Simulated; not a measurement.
**SiH₃+ (triplet): correlated methods under varied settings at distance Si1–H2 = 2.352 Å**

Aim: run SiH₃+ (triplet) at one geometry under a spread of methods and options, and see what each costs and gives.

Method: the settings change from run to run; program: unnamed code, Gaussian basis.

15 further runs of the same task are left out: 11 that didn't finish, 4 set aside as unsound or not needed.

### Step 1. The system

The geometry derives from a PBE0/def2-TZVP stationary point (not a proven minimum). One bond is set to the value named and the two fragments are kept rigid.

4 atoms, charge 1, spin multiplicity 3.

Atoms are counted from 1 here; the program's logs count them from 0.

Bond lengths: Si1–H3 1.694 Å, Si1–H4 1.694 Å. Angles: H3–Si1–H4 30.1°.

### Step 2. CCSD/cc-pVDZ

in.yaml

```yaml
crystal:
  periodic: [false, false, false]
  atoms:
    - {symbol: Si, position_ang: [0.000000, 0.091789, -0.064810]}
    - {symbol: H, position_ang: [0.000000, -1.946376, -1.238603]}
    - {symbol: H, position_ang: [0.439321, -0.305623, 1.522244]}
    - {symbol: H, position_ang: [-0.439321, -0.305623, 1.522244]}
basis:
  gaussian: {orbitals: cc-pVDZ}
total_charge: 1
magnetization: {spin_polarized: false, initial_magnetization: 2}
hamiltonian: {xc: {name: r2SCAN}}
correlation: {method: ccsd, electrons: all}
scf: {lower_state_search: full}
output: {forces: true}
```

Command:

```console
$ dft run in.yaml --threads 1 --pin off --events-out ev --progress --plain --max-ram 2393MiB
```

The program printed:

```text
Functional definition: r2SCAN
  name "r2SCAN"
  cite "Furness, Kaplan, Ning, Perdew & Sun, J. Phys. Chem. Lett. 11, 8208 (2020) doi:10.1021/acs.jpclett.0c02405"
  cite "Furness, Kaplan, Ning, Perdew & Sun, J. Phys. Chem. Lett. 11, 9248 (2020) doi:10.1021/acs.jpclett.0c03077"
  parent r2scan
  parameter k0 = 0.174
  parameter k1 = 0.065
  parameter a1 = 4.9479
  exchange = r2scan_x(k0 = k0, k1 = k1, a1 = a1)
  correlation = r2scan_c
315 factors; integrals over basis functions are off by at most 1.3e-3 eV
mean field evaluation 1: about -7910.0813 eV, gradient 1.2e1 eV
mean field evaluation 2: about -7910.0793 eV, gradient 1.2e1 eV
mean field evaluation 4: about -7910.8783 eV, gradient 5.4e0 eV
mean field evaluation 8: about -7911.2692 eV, gradient 3.4e-1 eV
mean field evaluation 16: about -7911.2704 eV, gradient 1.8e-5 eV
mean field evaluation 32: about -7911.2701 eV, gradient 1.7e-1 eV
mean field evaluation 64: about -7911.2590 eV, gradient 5.4e-1 eV
mean field -7911.27036042 eV, -290.7338232938 hartree, gradient 5.0e-6 eV, S^2 2.000000; 4 other end points of the search recorded, 0 dependent functions left out
mean field evaluation 96: about -7895.3247 eV, gradient 7.0e0 eV
reference -7895.98123715 eV, -290.1719583769 hartree; 9, 7 occupied and 24, 26 virtual orbitals, 315 factors
second order -2.45202749 eV of doubles, -0.29206113 eV of singles
cycle   1  -3.19881623 eV  change   -4.5e-1 eV  update   6.2e-2
cycle   2  -3.40504879 eV  change   -2.1e-1 eV  update   2.6e-2
cycle   3  -3.41688384 eV  change   -1.2e-2 eV  update   9.3e-3
cycle   4  -3.42254287 eV  change   -5.7e-3 eV  update   5.3e-3
cycle   5  -3.42383358 eV  change   -1.3e-3 eV  update   3.7e-3
cycle   6  -3.42434715 eV  change   -5.1e-4 eV  update   2.0e-3
cycle   7  -3.42538547 eV  change   -1.0e-3 eV  update   6.4e-4
cycle   8  -3.42537237 eV  change    1.3e-5 eV  update   2.4e-4
cycle   9  -3.42526539 eV  change    1.1e-4 eV  update   9.8e-5
cycle  10  -3.42530187 eV  change   -3.6e-5 eV  update   3.8e-5
cycle  11  -3.42529469 eV  change    7.2e-6 eV  update   1.7e-5
cycle  12  -3.42529480 eV  change   -1.1e-7 eV  update   8.8e-6
cycle  13  -3.42528889 eV  change    5.9e-6 eV  update   4.1e-6
cycle  14  -3.42528955 eV  change   -6.6e-7 eV  update   1.6e-6
the calculation of the forces begins
Total energy: -7899.40652670 eV, -290.2978354462 hartree
Atom 0 at     0.000000     0.091789    -0.064810 Å, force     0.000000    -0.210086    -1.942902 eV/Å
Atom 1 at     0.000000    -1.946376    -1.238603 Å, force     0.000000     0.688497     0.484708 eV/Å
Atom 2 at     0.439321    -0.305623     1.522244 Å, force    -0.468292    -0.239206     0.729097 eV/Å
Atom 3 at    -0.439321    -0.305623     1.522244 Å, force     0.468292    -0.239206     0.729097 eV/Å
Dipole moment:    -0.000000    -0.139433     0.236250 e Å
```

Run time: 4.4 s. Hardware: 1 thread of AMD EPYC 7R43, shared host.

From the report: correlation -3.4253 eV; T1 0.024; largest double amplitude 0.12. The orbitals are Kohn-Sham ones, so correlation energy and T1 don't compare with those on Hartree-Fock orbitals.

### Step 3. CASSCF(4,5)/6-31G

in.yaml: that of step 2 with these lines changed.

```diff
@@ -8,8 +8,7 @@
 basis:
-  gaussian: {orbitals: cc-pVDZ}
+  gaussian: {orbitals: 6-31G, fitting: {mean_field: def2-universal-jkfit}}
 total_charge: 1
 magnetization: {spin_polarized: false, initial_magnetization: 2}
-hamiltonian: {xc: {name: r2SCAN}}
-correlation: {method: ccsd, electrons: all}
-scf: {lower_state_search: full}
+correlation: {active_space: {window: {electrons: 4, orbitals: 5}, states: [{multiplicity: 3, weights: [0.5, 0.5, 1, 0.5]}]}}
+scf: {lower_state_search: off}
 output: {forces: true}
```

Launched as before.

The program printed:

```text
Functional definition: HF
  name "HF"
  cite "Fock, Z. Phys. 61, 126 (1930) doi:10.1007/BF01340294"
  parent pbe
  exchange = exact_x
  correlation = 0
these checks for a lower state are left out or cut short: stability, starts, cluster_reference, orbital_swaps, neighbouring_geometries, increment
182 factors; integrals over basis functions are off by at most 1.5e-1 eV
mean field evaluation 1: about -7893.8710 eV, gradient 6.6e0 eV
mean field evaluation 2: about -7894.4420 eV, gradient 2.6e0 eV
mean field evaluation 4: about -7894.7684 eV, gradient 1.1e0 eV
mean field evaluation 8: about -7894.8140 eV, gradient 1.5e-4 eV
mean field -7894.81403231 eV, -290.1290643903 hartree, gradient 2.5e-6 eV, S^2 2.000000; 0 other end points of the search recorded, 0 dependent functions left out
reference -7894.81403231 eV, -290.1290643903 hartree; 9, 7 occupied and 10, 12 virtual orbitals, 182 factors
state -7895.49684929 eV, -290.1541574513 hartree
state -7893.71733262 eV, -290.0887614201 hartree
state -7893.26594870 eV, -290.0721733671 hartree
state -7891.41018570 eV, -290.0039753347 hartree
the calculation of the forces begins
Total energy: -7893.43125300 eV, -290.0782481880 hartree
Atom 0 at     0.000000     0.091789    -0.064810 Å, force     0.000000     1.163008    -3.895106 eV/Å
Atom 1 at     0.000000    -1.946376    -1.238603 Å, force    -0.000000    -0.129634    -0.036632 eV/Å
Atom 2 at     0.439321    -0.305623     1.522244 Å, force    -2.471980    -0.516687     1.965869 eV/Å
Atom 3 at    -0.439321    -0.305623     1.522244 Å, force     2.471980    -0.516687     1.965869 eV/Å
Dipole moment:    -0.000000    -0.053495     0.322775 e Å
Checks for a lower state left out: stability, starts, cluster_reference, orbital_swaps, neighbouring_geometries, increment
```

It took 0.12 s on 1 thread of AMD EPYC 7R43, shared host.

From the report: 100 determinants; active occupations (of the averaged states) 1.62, 1.08, 0.64, 0.46, 0.20.

### Step 4. CCSD on ROHF/cc-pVDZ

in.yaml

```yaml
crystal:
  periodic: [false, false, false]
  atoms:
    - {symbol: Si, position_ang: [0.000000, 0.091789, -0.064810]}
    - {symbol: H, position_ang: [0.000000, -1.946376, -1.238603]}
    - {symbol: H, position_ang: [0.439321, -0.305623, 1.522244]}
    - {symbol: H, position_ang: [-0.439321, -0.305623, 1.522244]}
basis:
  gaussian: {orbitals: cc-pVDZ}
total_charge: 1
magnetization: {spin_polarized: false, initial_magnetization: 2}
correlation: {method: ccsd, electrons: outside_noble_gas, diis_vectors: 12}
scf: {lower_state_search: off}
```

Same command.

The program printed:

```text
Functional definition: HF
  name "HF"
  cite "Fock, Z. Phys. 61, 126 (1930) doi:10.1007/BF01340294"
  parent pbe
  exchange = exact_x
  correlation = 0
these checks for a lower state are left out or cut short: stability, starts, cluster_reference, orbital_swaps, neighbouring_geometries, increment
315 factors; integrals over basis functions are off by at most 1.3e-3 eV
mean field evaluation 1: about -7895.2236 eV, gradient 7.6e0 eV
mean field evaluation 2: about -7895.2258 eV, gradient 7.6e0 eV
mean field evaluation 4: about -7896.1714 eV, gradient 1.8e0 eV
mean field evaluation 8: about -7896.3170 eV, gradient 1.0e-1 eV
mean field -7896.31732823 eV, -290.1843094963 hartree, gradient 1.6e-6 eV, S^2 2.000000; 0 other end points of the search recorded, 0 dependent functions left out
5 core orbitals not correlated: weight in the atoms' cores, before any rotation towards them, 1.000 or more for the frozen orbitals, at most 0.000 for the correlated occupied ones
reference -7896.31732823 eV, -290.1843094963 hartree; 4, 2 occupied and 24, 26 virtual orbitals, 315 factors
second order -2.09334772 eV of doubles, -0.07478892 eV of singles
cycle   1  -2.66257292 eV  change   -4.9e-1 eV  update   6.6e-2
cycle   2  -2.88380597 eV  change   -2.2e-1 eV  update   3.1e-2
cycle   3  -2.91040374 eV  change   -2.7e-2 eV  update   1.6e-2
cycle   4  -2.93214659 eV  change   -2.2e-2 eV  update   1.0e-2
cycle   5  -2.93747164 eV  change   -5.3e-3 eV  update   5.2e-3
cycle   6  -2.94051642 eV  change   -3.0e-3 eV  update   2.1e-3
cycle   7  -2.94269733 eV  change   -2.2e-3 eV  update   8.8e-4
cycle   8  -2.94222634 eV  change    4.7e-4 eV  update   4.6e-4
cycle   9  -2.94251460 eV  change   -2.9e-4 eV  update   1.9e-4
cycle  10  -2.94268815 eV  change   -1.7e-4 eV  update   6.6e-5
cycle  11  -2.94262749 eV  change    6.1e-5 eV  update   2.5e-5
cycle  12  -2.94262507 eV  change    2.4e-6 eV  update   1.2e-5
cycle  13  -2.94263331 eV  change   -8.2e-6 eV  update   4.0e-6
cycle  14  -2.94262842 eV  change    4.9e-6 eV  update   1.1e-6
Total energy: -7899.25995665 eV, -290.2924490961 hartree
Checks for a lower state left out: stability, starts, cluster_reference, orbital_swaps, neighbouring_geometries, increment
```

Run time: 0.3 s. Hardware: 1 thread of AMD EPYC 7R43, shared host.

From the report: correlation -2.9426 eV; T1 0.047; largest double amplitude 0.12.

### Step 5. CCSDT on UHF/6-31G*

in.yaml

```yaml
crystal:
  periodic: [false, false, false]
  atoms:
    - {symbol: Si, position_ang: [0.000000, 0.091789, -0.064810]}
    - {symbol: H, position_ang: [0.000000, -1.946376, -1.238603]}
    - {symbol: H, position_ang: [0.439321, -0.305623, 1.522244]}
    - {symbol: H, position_ang: [-0.439321, -0.305623, 1.522244]}
basis:
  gaussian: {orbitals: "6-31G*"}
total_charge: 1
magnetization: {spin_polarized: true, initial_magnetization: 2}
correlation: {method: ccsdt, electrons: valence, diis_vectors: 1}
output: {forces: true}
```

Launched as before.

The program printed:

```text
Functional definition: HF
  name "HF"
  cite "Fock, Z. Phys. 61, 126 (1930) doi:10.1007/BF01340294"
  parent pbe
  exchange = exact_x
  correlation = 0
447 factors; integrals over basis functions are off by at most 8.8e-8 eV
mean field evaluation 1: about -7894.5583 eV, gradient 6.5e0 eV
mean field evaluation 2: about -7894.5615 eV, gradient 6.5e0 eV
mean field evaluation 4: about -7895.5671 eV, gradient 1.4e0 eV
mean field evaluation 8: about -7895.6376 eV, gradient 1.7e-3 eV
mean field evaluation 16: about -7895.6330 eV, gradient 9.0e-2 eV
mean field evaluation 32: about -7893.8895 eV, gradient 3.4e-1 eV
mean field -7895.63762136 eV, -290.1593307297 hartree, gradient 3.0e-6 eV, S^2 2.100896; 1 other end points of the search recorded, 0 dependent functions left out
determinant -7895.63762136 eV, -290.1593307297 hartree, with singles and doubles -7897.97243817 eV, -290.2451336649 hartree
determinant -7893.89218809 eV, -290.0951872399 hartree, with singles and doubles -7896.24822761 eV, -290.1817700952 hartree
5 core orbitals not correlated: weight in the atoms' cores, before any rotation towards them, 1.000 or more for the frozen orbitals, at most 0.000 for the correlated occupied ones
reference -7895.63762136 eV, -290.1593307297 hartree; 4, 2 occupied and 16, 18 virtual orbitals, 447 factors
second order -1.60185757 eV of doubles, -0.00000000 eV of singles
cycle   1  -2.02725576 eV  change   -4.3e-1 eV  update   6.7e-2
cycle   2  -2.32519099 eV  change   -3.0e-1 eV  update   3.8e-2
cycle   3  -2.38152556 eV  change   -5.6e-2 eV  update   1.9e-2
cycle   4  -2.41338762 eV  change   -3.2e-2 eV  update   1.2e-2
cycle   5  -2.41234852 eV  change    1.0e-3 eV  update   6.4e-3
cycle   6  -2.41146763 eV  change    8.8e-4 eV  update   4.7e-3
cycle   7  -2.41215508 eV  change   -6.9e-4 eV  update   3.4e-3
cycle   8  -2.41422865 eV  change   -2.1e-3 eV  update   2.4e-3
cycle   9  -2.41544924 eV  change   -1.2e-3 eV  update   1.5e-3
cycle  10  -2.41594949 eV  change   -5.0e-4 eV  update   1.0e-3
cycle  11  -2.41577024 eV  change    1.8e-4 eV  update   7.2e-4
cycle  12  -2.41532197 eV  change    4.5e-4 eV  update   5.7e-4
cycle  13  -2.41484028 eV  change    4.8e-4 eV  update   4.5e-4
cycle  14  -2.41427780 eV  change    5.6e-4 eV  update   3.6e-4
cycle  15  -2.41391400 eV  change    3.6e-4 eV  update   2.8e-4
cycle  16  -2.41362458 eV  change    2.9e-4 eV  update   2.2e-4
cycle  17  -2.41351243 eV  change    1.1e-4 eV  update   1.6e-4
cycle  18  -2.41347169 eV  change    4.1e-5 eV  update   1.2e-4
cycle  19  -2.41348661 eV  change   -1.5e-5 eV  update   9.1e-5
cycle  20  -2.41352086 eV  change   -3.4e-5 eV  update   7.1e-5
cycle  21  -2.41355357 eV  change   -3.3e-5 eV  update   5.5e-5
cycle  22  -2.41359163 eV  change   -3.8e-5 eV  update   4.6e-5
cycle  23  -2.41362153 eV  change   -3.0e-5 eV  update   3.7e-5
cycle  24  -2.41365597 eV  change   -3.4e-5 eV  update   3.1e-5
cycle  25  -2.41367974 eV  change   -2.4e-5 eV  update   2.4e-5
cycle  26  -2.41370005 eV  change   -2.0e-5 eV  update   1.9e-5
cycle  27  -2.41370817 eV  change   -8.1e-6 eV  update   1.4e-5
cycle  28  -2.41371097 eV  change   -2.8e-6 eV  update   1.1e-5
cycle  29  -2.41370936 eV  change    1.6e-6 eV  update   8.1e-6
cycle  30  -2.41370552 eV  change    3.8e-6 eV  update   6.6e-6
cycle  31  -2.41370130 eV  change    4.2e-6 eV  update   5.4e-6
cycle  32  -2.41369520 eV  change    6.1e-6 eV  update   4.6e-6
cycle  33  -2.41369080 eV  change    4.4e-6 eV  update   3.6e-6
cycle  34  -2.41368637 eV  change    4.4e-6 eV  update   2.9e-6
cycle  35  -2.41368454 eV  change    1.8e-6 eV  update   2.1e-6
cycle  36  -2.41368375 eV  change    7.9e-7 eV  update   1.6e-6
cycle  37  -2.41368385 eV  change   -9.6e-8 eV  update   1.2e-6
cycle  38  -2.41368443 eV  change   -5.8e-7 eV  update   9.9e-7
cycle  39  -2.41368545 eV  change   -1.0e-6 eV  update   8.3e-7
cycle  40  -2.41368599 eV  change   -5.4e-7 eV  update   6.4e-7
cycle  41  -2.41368695 eV  change   -9.6e-7 eV  update   5.5e-7
cycle  42  -2.41368742 eV  change   -4.8e-7 eV  update   4.0e-7
the calculation of the forces begins
Total energy: -7898.05130879 eV, -290.2480321065 hartree
Atom 0 at     0.000000     0.091789    -0.064810 Å, force     0.000000    -0.167637    -1.642741 eV/Å
Atom 1 at     0.000000    -1.946376    -1.238603 Å, force     0.000000     0.569365     0.398009 eV/Å
Atom 2 at     0.439321    -0.305623     1.522244 Å, force    -0.809763    -0.200864     0.622366 eV/Å
Atom 3 at    -0.439321    -0.305623     1.522244 Å, force     0.809763    -0.200864     0.622366 eV/Å
Dipole moment:     0.000000    -0.108294     0.259736 e Å
```

Wall time 3.1 s (1 thread of AMD EPYC 7R43, shared host).

From the report: ⟨S²⟩ of the determinant 2.101 (pure triplet: 2.00); correlation -2.4137 eV; T1 0.033; largest double amplitude 0.14.

### Step 6. MP2 on UHF/STO-3G

in.yaml: that of step 5 with these lines changed.

```diff
@@ -8,6 +8,7 @@
 basis:
-  gaussian: {orbitals: "6-31G*"}
+  gaussian: {orbitals: STO-3G}
 total_charge: 1
 magnetization: {spin_polarized: true, initial_magnetization: 2}
-correlation: {method: ccsdt, electrons: valence, diis_vectors: 1}
+correlation: {method: mp2, electrons: valence}
+accuracy: high
 output: {forces: true}
```

The command is unchanged.

The program printed:

```text
Functional definition: HF
  name "HF"
  cite "Fock, Z. Phys. 61, 126 (1930) doi:10.1007/BF01340294"
  parent pbe
  exchange = exact_x
  correlation = 0
182 factors; integrals over basis functions are off by at most 1.5e-8 eV
mean field evaluation 1: about -7805.1316 eV, gradient 5.3e0 eV
mean field evaluation 2: about -7805.1480 eV, gradient 5.3e0 eV
mean field evaluation 4: about -7805.9686 eV, gradient 2.9e-1 eV
mean field evaluation 8: about -7805.9687 eV, gradient 2.5e-5 eV
mean field evaluation 16: about -7805.9671 eV, gradient 2.9e-1 eV
mean field -7805.96865379 eV, -286.8640569512 hartree, gradient 8.5e-9 eV, S^2 2.050810; 2 other end points of the search recorded, 0 dependent functions left out
5 core orbitals not correlated: weight in the atoms' cores, before any rotation towards them, 1.000 or more for the frozen orbitals, at most 0.000 for the correlated occupied ones
reference -7805.96865379 eV, -286.8640569512 hartree; 4, 2 occupied and 3, 5 virtual orbitals, 182 factors
second order -0.85516784 eV of doubles, -0.00000000 eV of singles
the calculation of the forces begins
Total energy: -7806.82382163 eV, -286.8954837898 hartree
Atom 0 at     0.000000     0.091789    -0.064810 Å, force    -0.000000     0.543140    -3.630502 eV/Å
Atom 1 at     0.000000    -1.946376    -1.238603 Å, force    -0.000000     0.381350     0.287695 eV/Å
Atom 2 at     0.439321    -0.305623     1.522244 Å, force    -1.244672    -0.462245     1.671404 eV/Å
Atom 3 at    -0.439321    -0.305623     1.522244 Å, force     1.244672    -0.462245     1.671404 eV/Å
Dipole moment:     0.000000    -0.040517     0.272192 e Å
```

Wall time 0.12 s (1 thread of AMD EPYC 7R43, shared host).

From the report: ⟨S²⟩ of the determinant 2.051 (pure triplet: 2.00).

### Step 7. MRCISD+Q(relaxed)(2,7)/def2-mTZVP

in.yaml

```yaml
crystal:
  periodic: [false, false, false]
  atoms:
    - {symbol: Si, position_ang: [0.000000, 0.091789, -0.064810]}
    - {symbol: H, position_ang: [0.000000, -1.946376, -1.238603]}
    - {symbol: H, position_ang: [0.439321, -0.305623, 1.522244]}
    - {symbol: H, position_ang: [-0.439321, -0.305623, 1.522244]}
basis:
  gaussian: {orbitals: def2-mTZVP}
total_charge: 1
magnetization: {spin_polarized: false, initial_magnetization: 2}
correlation: {method: fic_mrcisd_q_relaxed, electrons: valence, active_space: {window: {electrons: 2, orbitals: 7}}}
```

Launched as before.

The program printed:

```text
Functional definition: HF
  name "HF"
  cite "Fock, Z. Phys. 61, 126 (1930) doi:10.1007/BF01340294"
  parent pbe
  exchange = exact_x
  correlation = 0
292 factors; integrals over basis functions are off by at most 9.8e-4 eV
mean field evaluation 1: about -7894.8207 eV, gradient 7.8e0 eV
mean field evaluation 2: about -7894.8205 eV, gradient 7.7e0 eV
mean field evaluation 4: about -7895.8073 eV, gradient 2.0e0 eV
mean field evaluation 8: about -7895.9743 eV, gradient 1.4e-1 eV
mean field -7895.97489047 eV, -290.1717251408 hartree, gradient 1.8e-6 eV, S^2 2.000000; 0 other end points of the search recorded, 0 dependent functions left out
reference -7895.97489047 eV, -290.1717251408 hartree; 9, 7 occupied and 22, 24 virtual orbitals, 292 factors
state -7895.99172829 eV, -290.1723439194 hartree
contracted CI cycle   1: correlation 0.00000000 eV, 0.0000000000 hartree, residual 1.03e1 eV
contracted CI cycle   2: correlation -2.15665152 eV, -0.0792554815 hartree, residual 2.93e0 eV
contracted CI cycle   3: correlation -2.36957913 eV, -0.0870804267 hartree, residual 1.21e0 eV
contracted CI cycle   4: correlation -2.40808311 eV, -0.0884954220 hartree, residual 5.62e-1 eV
contracted CI cycle   5: correlation -2.41688889 eV, -0.0888190287 hartree, residual 3.10e-1 eV
contracted CI cycle   6: correlation -2.41966381 eV, -0.0889210051 hartree, residual 1.71e-1 eV
contracted CI cycle   7: correlation -2.42055249 eV, -0.0889536633 hartree, residual 8.32e-2 eV
contracted CI cycle   8: correlation -2.42074596 eV, -0.0889607733 hartree, residual 4.14e-2 eV
contracted CI cycle   9: correlation -2.42078698 eV, -0.0889622808 hartree, residual 1.75e-2 eV
contracted CI cycle  10: correlation -2.42079441 eV, -0.0889625537 hartree, residual 7.79e-3 eV
contracted CI cycle  11: correlation -2.42079573 eV, -0.0889626023 hartree, residual 3.13e-3 eV
contracted CI cycle  12: correlation -2.42079595 eV, -0.0889626101 hartree, residual 1.17e-3 eV
contracted CI cycle  13: correlation -2.42079597 eV, -0.0889626112 hartree, residual 4.23e-4 eV
state -7895.99172829 eV, -290.1723439194 hartree; corrected -7898.63766522 eV, -290.2695803078 hartree
WARN: 1 active orbitals are nearly empty or full. The corrections depend on them more than the energy does, and are more stable in an active space without them
Total energy: -7898.63766522 eV, -290.2695803078 hartree
```

It took 1.8 s on 1 thread of AMD EPYC 7R43, shared host.

From the report: 24 determinants; active occupations 1.00, 1.00, 0.00, 0.00, 0.00, 0.00, 0.00. The report marks this result as in doubt.

(Continued in part 2 of 2.)
